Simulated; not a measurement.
# SiH4 (singlet): wave-function methods side by side at distance H1–H2 along a hydrogen transfer = 0.930 Å, 6-31G

How much of the correlation energy of SiH4 (singlet) does each wave-function method recover here?

Method: 6-31G, core rule «outside noble gas», up to 5 orbitals frozen; program: unnamed code, Gaussian basis.

Plan: UHF; CCSD(T) on RHF; CCSD(T) on UHF; BCCD(T) on RHF; CISD; CCSDT(Q) on RHF; CCSDT(Q) on UHF; CISDTQ; CCSDTQ on RHF; CCSDTQ on UHF; CASSCF and MRCISD+Q, 2 electrons in 2 orbitals; CASSCF and NEVPT2, 2 electrons in 2 orbitals; CASSCF and MRCISD+Q, 8 electrons in 8 orbitals; CASSCF and NEVPT2, 8 electrons in 8 orbitals; Full CI.

14 further runs of the same task are left out: 4 that didn't finish, 10 set aside as unsound or not needed.

## Step 1: The geometry

The geometry derives from fragments relaxed apart (PBE0/def2-TZVP) and kept rigid, so it is no stationary point. A hydrogen atom is moved between rigid fragments.

5 atoms, charge 0, spin multiplicity 1.

Atoms are counted from 1 here; the program's logs count them from 0.

Bond lengths: Si3–H4 1.526 Å, Si3–H5 1.526 Å. Angles: H4–Si3–H5 91.2°.

In the tables R marks a restricted determinant and U an unrestricted one; 'valence' is the active space of 8 electrons in 8 orbitals; 'pair' is the active space of 2 electrons in 2 orbitals; energies count from the table's Hartree-Fock row.

## Step 2: UHF

Input file in.yaml:

```yaml
crystal:
  periodic: [false, false, false]
  atoms:
    - {symbol: H, position_ang: [-2.723731, 0.054876, 0.000000]}
    - {symbol: H, position_ang: [-1.793731, 0.054876, 0.000000]}
    - {symbol: Si, position_ang: [0.110269, 0.054876, 0.000000]}
    - {symbol: H, position_ang: [0.722449, -0.819409, 1.090012]}
    - {symbol: H, position_ang: [0.722449, -0.819409, -1.090012]}
basis:
  gaussian: {orbitals: 6-31G}
magnetization: {spin_polarized: true, initial_magnetization: 0}
hamiltonian: {xc: hf}
output: {orbitals: {seedname: orbitals}}
```

Run with:

```bash
dft run in.yaml --threads 1 --pin off --events-out ev --progress --plain --max-ram 2393MiB
```

The program printed:

```text
Functional definition: HF
  name "HF"
  cite "Fock, Z. Phys. 61, 126 (1930) doi:10.1007/BF01340294"
  parent pbe
  exchange = exact_x
  correlation = 0
268 factors; integrals over basis functions are off by at most 6.9e-4 eV
mean field evaluation 1: about -7919.7064 eV, gradient 5.1e0 eV
mean field evaluation 2: about -7919.7067 eV, gradient 5.1e0 eV
mean field evaluation 4: about -7920.0460 eV, gradient 2.5e-1 eV
mean field evaluation 8: about -7920.0472 eV, gradient 2.6e-5 eV
mean field evaluation 16: about -7920.1738 eV, gradient 5.4e-5 eV
mean field -7920.17381682 eV, -291.0610192815 hartree, gradient 6.2e-5 eV, S^2 0.470780; 1 other end points of the search recorded, 0 dependent functions left out
reference -7920.17381682 eV, -291.0610192815 hartree; 9, 9 occupied and 12, 12 virtual orbitals, 268 factors
Total energy: -7920.17381682 eV, -291.0610192815 hartree
```

It took 0.15 s on 1 thread of Intel Xeon 6975P-C, shared host.

From the report: ⟨S²⟩ of the determinant 0.471 (pure singlet: 0.00).

The unrestricted solution breaks the spin symmetry, so the restricted determinant is unstable here.

## Step 3: CCSD(T) on RHF

Changes to in.yaml since step 2:

```diff
@@ -10,4 +10,3 @@
   gaussian: {orbitals: 6-31G}
-magnetization: {spin_polarized: true, initial_magnetization: 0}
-hamiltonian: {xc: hf}
-output: {orbitals: {seedname: orbitals}}
+magnetization: {spin_polarized: false}
+correlation: {method: ccsd_t, electrons: outside_noble_gas}
```

Launched as before.

The program printed:

```text
Functional definition: HF
  name "HF"
  cite "Fock, Z. Phys. 61, 126 (1930) doi:10.1007/BF01340294"
  parent pbe
  exchange = exact_x
  correlation = 0
268 factors; integrals over basis functions are off by at most 6.9e-4 eV
mean field evaluation 1: about -7919.7064 eV, gradient 7.2e0 eV
mean field evaluation 2: about -7919.7067 eV, gradient 7.2e0 eV
mean field evaluation 4: about -7920.0462 eV, gradient 3.5e-1 eV
mean field evaluation 8: about -7920.0472 eV, gradient 1.1e-6 eV
mean field evaluation 16: about -7920.0472 eV, gradient 2.7e-6 eV
mean field -7920.04724125 eV, -291.0563677151 hartree, gradient 2.7e-6 eV, S^2 0.000000; 0 other end points of the search recorded, 0 dependent functions left out; unrestricted orbitals would lower it
5 core orbitals not correlated: weight in the atoms' cores, before any rotation towards them, 1.000 or more for the frozen orbitals, at most 0.000 for the correlated occupied ones
reference -7920.04724125 eV, -291.0563677151 hartree; 4, 4 occupied and 12, 12 virtual orbitals, 268 factors
second order -1.83722908 eV of doubles, -0.00000000 eV of singles
cycle   1  -2.33548536 eV  change   -5.0e-1 eV  update   6.9e-2
cycle   2  -2.63104258 eV  change   -3.0e-1 eV  update   3.4e-2
cycle   3  -2.64958787 eV  change   -1.9e-2 eV  update   1.2e-2
cycle   4  -2.65550388 eV  change   -5.9e-3 eV  update   5.3e-3
cycle   5  -2.65653305 eV  change   -1.0e-3 eV  update   2.1e-3
cycle   6  -2.65582070 eV  change    7.1e-4 eV  update   7.1e-4
cycle   7  -2.65616363 eV  change   -3.4e-4 eV  update   3.0e-4
cycle   8  -2.65622061 eV  change   -5.7e-5 eV  update   1.6e-4
cycle   9  -2.65611285 eV  change    1.1e-4 eV  update   7.7e-5
cycle  10  -2.65615879 eV  change   -4.6e-5 eV  update   2.6e-5
cycle  11  -2.65615863 eV  change    1.7e-7 eV  update   6.9e-6
perturbative correction -0.03045750 eV, -0.0011192924 hartree
Total energy: -7922.73385737 eV, -291.1550990366 hartree
```

Run time: 0.21 s. Hardware: 1 thread of Intel Xeon 6975P-C, shared host.

From the report: correlation -2.6866 eV; T1 0.014; largest double amplitude 0.14.

## Step 4: CCSD(T) on UHF

Changes to in.yaml since step 3:

```diff
@@ -10,3 +10,3 @@
   gaussian: {orbitals: 6-31G}
-magnetization: {spin_polarized: false}
+magnetization: {spin_polarized: true, initial_magnetization: 0}
 correlation: {method: ccsd_t, electrons: outside_noble_gas}
```

Same command.

The program printed:

```text
Functional definition: HF
  name "HF"
  cite "Fock, Z. Phys. 61, 126 (1930) doi:10.1007/BF01340294"
  parent pbe
  exchange = exact_x
  correlation = 0
268 factors; integrals over basis functions are off by at most 6.9e-4 eV
mean field evaluation 1: about -7919.7064 eV, gradient 5.1e0 eV
mean field evaluation 2: about -7919.7067 eV, gradient 5.1e0 eV
mean field evaluation 4: about -7920.0460 eV, gradient 2.5e-1 eV
mean field evaluation 8: about -7920.0472 eV, gradient 7.6e-7 eV
mean field evaluation 16: about -7920.1738 eV, gradient 5.5e-5 eV
mean field evaluation 32: about -7920.0472 eV, gradient 3.0e-6 eV
mean field evaluation 64: about -7919.0642 eV, gradient 2.3e0 eV
mean field evaluation 96: about -7920.0418 eV, gradient 1.5e0 eV
mean field evaluation 128: about -7918.6660 eV, gradient 6.7e-1 eV
mean field -7920.17381682 eV, -291.0610192815 hartree, gradient 1.0e-6 eV, S^2 0.470767; 3 other end points of the search recorded, 0 dependent functions left out
determinant -7920.17381682 eV, -291.0610192815 hartree, with singles and doubles -7922.63470224 eV, -291.1514551525 hartree
determinant -7918.63221451 eV, -291.0043664416 hartree, with singles and doubles -7921.37695137 eV, -291.1052336607 hartree
determinant -7920.04724125 eV, -291.0563677151 hartree, with singles and doubles -7922.70373970 eV, -291.1539922326 hartree
5 core orbitals not correlated: weight in the atoms' cores, before any rotation towards them, 1.000 or more for the frozen orbitals, at most 0.000 for the correlated occupied ones
reference -7920.17381682 eV, -291.0610192815 hartree; 4, 4 occupied and 12, 12 virtual orbitals, 268 factors
second order -1.62638366 eV of doubles, -0.00000000 eV of singles
cycle   1  -2.46188038 eV  change   -9.9e-4 eV  update   9.8e-3
cycle   2  -2.46855474 eV  change   -6.7e-3 eV  update   8.4e-3
cycle   3  -2.47562344 eV  change   -7.1e-3 eV  update   6.0e-3
cycle   4  -2.48967507 eV  change   -1.4e-2 eV  update   4.5e-3
cycle   5  -2.50071436 eV  change   -1.1e-2 eV  update   2.1e-3
cycle   6  -2.50480013 eV  change   -4.1e-3 eV  update   7.0e-4
cycle   7  -2.50492313 eV  change   -1.2e-4 eV  update   2.9e-4
cycle   8  -2.50470204 eV  change    2.2e-4 eV  update   1.5e-4
cycle   9  -2.50473887 eV  change   -3.7e-5 eV  update   6.3e-5
cycle  10  -2.50474239 eV  change   -3.5e-6 eV  update   2.9e-5
cycle  11  -2.50476175 eV  change   -1.9e-5 eV  update   1.4e-5
cycle  12  -2.50476194 eV  change   -1.9e-7 eV  update   6.0e-6
perturbative correction -0.04407938 eV, -0.0016198875 hartree
Total energy: -7922.72265814 eV, -291.1546874723 hartree
```

It took 0.48 s on 1 thread of Intel Xeon 6975P-C, shared host.

From the report: ⟨S²⟩ of the determinant 0.471 (pure singlet: 0.00); correlation -2.5488 eV; T1 0.093; largest double amplitude 0.16.

## Step 5: BCCD(T) on RHF

Changes to in.yaml since step 4:

```diff
@@ -10,3 +10,3 @@
   gaussian: {orbitals: 6-31G}
-magnetization: {spin_polarized: true, initial_magnetization: 0}
-correlation: {method: ccsd_t, electrons: outside_noble_gas}
+magnetization: {spin_polarized: false}
+correlation: {method: bccd_t, electrons: outside_noble_gas}
```

The command is unchanged.

The program printed:

```text
Functional definition: HF
  name "HF"
  cite "Fock, Z. Phys. 61, 126 (1930) doi:10.1007/BF01340294"
  parent pbe
  exchange = exact_x
  correlation = 0
268 factors; integrals over basis functions are off by at most 6.9e-4 eV
mean field evaluation 1: about -7919.7064 eV, gradient 7.2e0 eV
mean field evaluation 2: about -7919.7067 eV, gradient 7.2e0 eV
mean field evaluation 4: about -7920.0462 eV, gradient 3.5e-1 eV
mean field evaluation 8: about -7920.0472 eV, gradient 1.1e-6 eV
mean field evaluation 16: about -7920.0472 eV, gradient 2.7e-6 eV
mean field -7920.04724125 eV, -291.0563677151 hartree, gradient 2.7e-6 eV, S^2 0.000000; 0 other end points of the search recorded, 0 dependent functions left out; unrestricted orbitals would lower it
5 core orbitals not correlated: weight in the atoms' cores, before any rotation towards them, 1.000 or more for the frozen orbitals, at most 0.000 for the correlated occupied ones
reference -7920.04724125 eV, -291.0563677151 hartree; 4, 4 occupied and 12, 12 virtual orbitals, 268 factors
second order -1.83722908 eV of doubles, -0.00000000 eV of singles
cycle   1  -2.34182951 eV  change   -5.0e-1 eV  update   6.9e-2
cycle   2  -2.63450829 eV  change   -2.9e-1 eV  update   3.4e-2
cycle   3  -2.64971774 eV  change   -1.5e-2 eV  update   1.2e-2
cycle   4  -2.65525010 eV  change   -5.5e-3 eV  update   5.3e-3
cycle   5  -2.65577641 eV  change   -5.3e-4 eV  update   2.1e-3
cycle   6  -2.65483380 eV  change    9.4e-4 eV  update   6.8e-4
cycle   7  -2.65521291 eV  change   -3.8e-4 eV  update   2.6e-4
cycle   8  -2.65527390 eV  change   -6.1e-5 eV  update   1.3e-4
cycle   9  -2.65518287 eV  change    9.1e-5 eV  update   6.2e-5
cycle  10  -2.65522302 eV  change   -4.0e-5 eV  update   2.3e-5
cycle  11  -2.65522079 eV  change    2.2e-6 eV  update   6.4e-6
perturbative correction -0.03157264 eV, -0.0011602731 hartree
Total energy: -7922.73403468 eV, -291.1551055524 hartree
```

Run time: 0.3 s. Hardware: 1 thread of Intel Xeon 6975P-C, shared host.

From the report: correlation -2.6868 eV; largest double amplitude 0.14.

## Step 6: CISD

Changes to in.yaml since step 5:

```diff
@@ -10,3 +10,2 @@
   gaussian: {orbitals: 6-31G}
-magnetization: {spin_polarized: false}
-correlation: {method: bccd_t, electrons: outside_noble_gas}
+correlation: {active_space: {ras: {orbitals: [4, 0, 12], electrons: 8, max_holes: 2, max_particles: 2}, fixed_orbitals: true}}
```

Same command.

The program printed:

```text
Functional definition: HF
  name "HF"
  cite "Fock, Z. Phys. 61, 126 (1930) doi:10.1007/BF01340294"
  parent pbe
  exchange = exact_x
  correlation = 0
268 factors; integrals over basis functions are off by at most 6.9e-4 eV
mean field evaluation 1: about -7919.7064 eV, gradient 7.2e0 eV
mean field evaluation 2: about -7919.7067 eV, gradient 7.2e0 eV
mean field evaluation 4: about -7920.0462 eV, gradient 3.5e-1 eV
mean field evaluation 8: about -7920.0472 eV, gradient 1.1e-6 eV
mean field -7920.04724125 eV, -291.0563677151 hartree, gradient 2.7e-6 eV, S^2 0.000000; 0 other end points of the search recorded, 0 dependent functions left out
reference -7920.04724125 eV, -291.0563677151 hartree; 9, 9 occupied and 12, 12 virtual orbitals, 268 factors
state -7922.55767255 eV, -291.1486243639 hartree
Total energy: -7922.55767255 eV, -291.1486243639 hartree
```

Run time: 0.24 s. Hardware: 1 thread of Intel Xeon 6975P-C, shared host.

From the report: 1,681 determinants.

## Step 7: CCSDT(Q) on RHF

Changes to in.yaml since step 6:

```diff
@@ -10,2 +10,3 @@
   gaussian: {orbitals: 6-31G}
-correlation: {active_space: {ras: {orbitals: [4, 0, 12], electrons: 8, max_holes: 2, max_particles: 2}, fixed_orbitals: true}}
+magnetization: {spin_polarized: false}
+correlation: {method: ccsdt_q, electrons: outside_noble_gas}
```

Same command.

The program printed:

```text
Functional definition: HF
  name "HF"
  cite "Fock, Z. Phys. 61, 126 (1930) doi:10.1007/BF01340294"
  parent pbe
  exchange = exact_x
  correlation = 0
451 factors; integrals over basis functions are off by at most 1.0e-7 eV
mean field evaluation 1: about -7919.7063 eV, gradient 7.2e0 eV
mean field evaluation 2: about -7919.7067 eV, gradient 7.2e0 eV
mean field evaluation 4: about -7920.0462 eV, gradient 3.5e-1 eV
mean field evaluation 8: about -7920.0473 eV, gradient 1.4e-6 eV
mean field evaluation 16: about -7920.0473 eV, gradient 1.2e-6 eV
mean field -7920.04729154 eV, -291.0563695634 hartree, gradient 1.2e-6 eV, S^2 0.000000; 0 other end points of the search recorded, 0 dependent functions left out; unrestricted orbitals would lower it
5 core orbitals not correlated: weight in the atoms' cores, before any rotation towards them, 1.000 or more for the frozen orbitals, at most 0.000 for the correlated occupied ones
reference -7920.04729154 eV, -291.0563695634 hartree; 4, 4 occupied and 12, 12 virtual orbitals, 451 factors
second order -1.83727114 eV of doubles, -0.00000000 eV of singles
cycle   1  -2.33550303 eV  change   -5.0e-1 eV  update   7.1e-2
cycle   2  -2.66194172 eV  change   -3.3e-1 eV  update   3.6e-2
cycle   3  -2.68593760 eV  change   -2.4e-2 eV  update   1.3e-2
cycle   4  -2.69571502 eV  change   -9.8e-3 eV  update   7.6e-3
cycle   5  -2.69809879 eV  change   -2.4e-3 eV  update   3.3e-3
cycle   6  -2.69730122 eV  change    8.0e-4 eV  update   1.2e-3
cycle   7  -2.69775304 eV  change   -4.5e-4 eV  update   5.1e-4
cycle   8  -2.69804408 eV  change   -2.9e-4 eV  update   2.4e-4
cycle   9  -2.69785479 eV  change    1.9e-4 eV  update   1.1e-4
cycle  10  -2.69786176 eV  change   -7.0e-6 eV  update   5.6e-5
cycle  11  -2.69784948 eV  change    1.2e-5 eV  update   2.5e-5
cycle  12  -2.69786009 eV  change   -1.1e-5 eV  update   9.8e-6
cycle  13  -2.69785670 eV  change    3.4e-6 eV  update   5.0e-6
cycle  14  -2.69785407 eV  change    2.6e-6 eV  update   2.0e-6
cycle  15  -2.69785475 eV  change   -6.7e-7 eV  update   8.0e-7
cycle  16  -2.69785586 eV  change   -1.1e-6 eV  update   3.0e-7
cycle  17  -2.69785603 eV  change   -1.7e-7 eV  update   1.4e-7
perturbative correction -0.00169999 eV, -0.0000624736 hartree
Total energy: -7922.74684757 eV, -291.1555764175 hartree
```

It took 0.42 s on 1 thread of Intel Xeon 6975P-C, shared host.

From the report: correlation -2.6996 eV; T1 0.014; largest double amplitude 0.15.

## Step 8: CCSDT(Q) on UHF

Changes to in.yaml since step 7:

```diff
@@ -10,3 +10,3 @@
   gaussian: {orbitals: 6-31G}
-magnetization: {spin_polarized: false}
+magnetization: {spin_polarized: true, initial_magnetization: 0}
 correlation: {method: ccsdt_q, electrons: outside_noble_gas}
```

Same command.

The program printed:

```text
Functional definition: HF
  name "HF"
  cite "Fock, Z. Phys. 61, 126 (1930) doi:10.1007/BF01340294"
  parent pbe
  exchange = exact_x
  correlation = 0
451 factors; integrals over basis functions are off by at most 1.0e-7 eV
mean field evaluation 1: about -7919.7063 eV, gradient 5.1e0 eV
mean field evaluation 2: about -7919.7067 eV, gradient 5.1e0 eV
mean field evaluation 4: about -7920.0461 eV, gradient 2.5e-1 eV
mean field evaluation 8: about -7920.0473 eV, gradient 9.8e-7 eV
mean field evaluation 16: about -7920.1741 eV, gradient 1.5e-2 eV
mean field evaluation 32: about -7920.0473 eV, gradient 1.7e-4 eV
mean field evaluation 64: about -7918.1867 eV, gradient 3.7e0 eV
mean field evaluation 96: about -7917.7947 eV, gradient 6.3e0 eV
mean field evaluation 128: about -7918.6158 eV, gradient 9.3e-1 eV
mean field -7920.17387429 eV, -291.0610213936 hartree, gradient 1.1e-6 eV, S^2 0.470777; 3 other end points of the search recorded, 0 dependent functions left out
determinant -7920.17387429 eV, -291.0610213936 hartree, with singles and doubles -7922.63475160 eV, -291.1514569668 hartree
determinant -7918.63228109 eV, -291.0043688884 hartree, with singles and doubles -7921.37703118 eV, -291.1052365936 hartree
determinant -7920.04729154 eV, -291.0563695634 hartree, with singles and doubles -7922.70379378 eV, -291.1539942198 hartree
5 core orbitals not correlated: weight in the atoms' cores, before any rotation towards them, 1.000 or more for the frozen orbitals, at most 0.000 for the correlated occupied ones
reference -7920.17387429 eV, -291.0610213936 hartree; 4, 4 occupied and 12, 12 virtual orbitals, 451 factors
second order -1.62641341 eV of doubles, -0.00000000 eV of singles
cycle   1  -2.07815535 eV  change   -4.5e-1 eV  update   6.6e-2
cycle   2  -2.37352643 eV  change   -3.0e-1 eV  update   3.8e-2
cycle   3  -2.42007211 eV  change   -4.7e-2 eV  update   2.4e-2
cycle   4  -2.45287816 eV  change   -3.3e-2 eV  update   2.0e-2
cycle   5  -2.49555926 eV  change   -4.3e-2 eV  update   1.7e-2
cycle   6  -2.55427181 eV  change   -5.9e-2 eV  update   1.3e-2
cycle   7  -2.56442102 eV  change   -1.0e-2 eV  update   8.3e-3
cycle   8  -2.56979467 eV  change   -5.4e-3 eV  update   5.1e-3
cycle   9  -2.57064218 eV  change   -8.5e-4 eV  update   1.7e-3
cycle  10  -2.56970894 eV  change    9.3e-4 eV  update   1.0e-3
cycle  11  -2.57029584 eV  change   -5.9e-4 eV  update   3.6e-4
cycle  12  -2.57032303 eV  change   -2.7e-5 eV  update   1.6e-4
cycle  13  -2.57026897 eV  change    5.4e-5 eV  update   6.8e-5
cycle  14  -2.57025006 eV  change    1.9e-5 eV  update   2.9e-5
cycle  15  -2.57025909 eV  change   -9.0e-6 eV  update   1.5e-5
cycle  16  -2.57026631 eV  change   -7.2e-6 eV  update   7.8e-6
cycle  17  -2.57026848 eV  change   -2.2e-6 eV  update   4.2e-6
cycle  18  -2.57026357 eV  change    4.9e-6 eV  update   2.2e-6
cycle  19  -2.57026049 eV  change    3.1e-6 eV  update   1.1e-6
cycle  20  -2.57025876 eV  change    1.7e-6 eV  update   6.3e-7
cycle  21  -2.57025802 eV  change    7.4e-7 eV  update   4.1e-7
cycle  22  -2.57025772 eV  change    3.0e-7 eV  update   2.6e-7
cycle  23  -2.57025728 eV  change    4.4e-7 eV  update   1.8e-7
cycle  24  -2.57025700 eV  change    2.8e-7 eV  update   1.0e-7
perturbative correction -0.00248152 eV, -0.0000911943 hartree
Total energy: -7922.74661281 eV, -291.1555677904 hartree
```

Run time: 2.4 s. Hardware: 1 thread of Intel Xeon 6975P-C, shared host.

From the report: ⟨S²⟩ of the determinant 0.471 (pure singlet: 0.00); correlation -2.5727 eV; T1 0.109; largest double amplitude 0.18.

## Step 9: CISDTQ

Changes to in.yaml since step 8:

```diff
@@ -10,3 +10,2 @@
   gaussian: {orbitals: 6-31G}
-magnetization: {spin_polarized: true, initial_magnetization: 0}
-correlation: {method: ccsdt_q, electrons: outside_noble_gas}
+correlation: {active_space: {ras: {orbitals: [4, 0, 12], electrons: 8, max_holes: 4, max_particles: 4}, fixed_orbitals: true}}
```

The command is unchanged.

The program printed:

```text
Functional definition: HF
  name "HF"
  cite "Fock, Z. Phys. 61, 126 (1930) doi:10.1007/BF01340294"
  parent pbe
  exchange = exact_x
  correlation = 0
268 factors; integrals over basis functions are off by at most 6.9e-4 eV
mean field evaluation 1: about -7919.7064 eV, gradient 7.2e0 eV
mean field evaluation 2: about -7919.7067 eV, gradient 7.2e0 eV
mean field evaluation 4: about -7920.0462 eV, gradient 3.5e-1 eV
mean field evaluation 8: about -7920.0472 eV, gradient 1.1e-6 eV
mean field -7920.04724125 eV, -291.0563677151 hartree, gradient 2.7e-6 eV, S^2 0.000000; 0 other end points of the search recorded, 0 dependent functions left out
reference -7920.04724125 eV, -291.0563677151 hartree; 9, 9 occupied and 12, 12 virtual orbitals, 268 factors
state -7922.74233122 eV, -291.1554104447 hartree
Total energy: -7922.74233122 eV, -291.1554104447 hartree
```

Run time: 0.66 s. Hardware: 1 thread of Intel Xeon 6975P-C, shared host.

From the report: 142,687 determinants.

(Part 1 of 2 ends here.)
